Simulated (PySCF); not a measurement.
**Working out the ionisation energy of B**

B [He] 2s2 2p1 (2P) → B+ [He] 2s2 (1S). Calculation: PySCF 2.14, in aug-cc-pwCVQZ (9s8p6d4f2g, 109 functions); the non-relativistic Hamiltonian (point nucleus). Frozen: nothing. Energies in hartree (1 hartree = 27.21139 eV):

```
            part   B (lower)  B+ (upper)
             UHF  -24.533001  -24.237477
CCSD correlation   -0.115030   -0.107747
             (T)   -0.001969   -0.000737
```

Q: What does Hartree-Fock give?

A: (-24.237477) − (-24.533001) = 0.295524 hartree = 8.042 eV.

Q: What do CCSD and CCSD(T) give?

A: The CCSD correlation energies differ by 0.007283 hartree = 0.198 eV and the triples by 0.001232 hartree = 0.034 eV, so CCSD gives 8.240 eV and CCSD(T) 8.274 eV.

Measured between the centres of the two terms (NIST): 8.297 eV, so CCSD(T) (valence and next inner shell) is off by -0.023 eV.

What remains against the reference includes basis incompleteness and higher excitations.

Of two of the runs behind this (PySCF), the shorter needed 4.9 s of wall time and the longer 23 s, on 2 threads of Arm Neoverse V2. The hosts were shared with other jobs, which can slow a run. Work shared with other runs, such as the integrals, isn't counted.
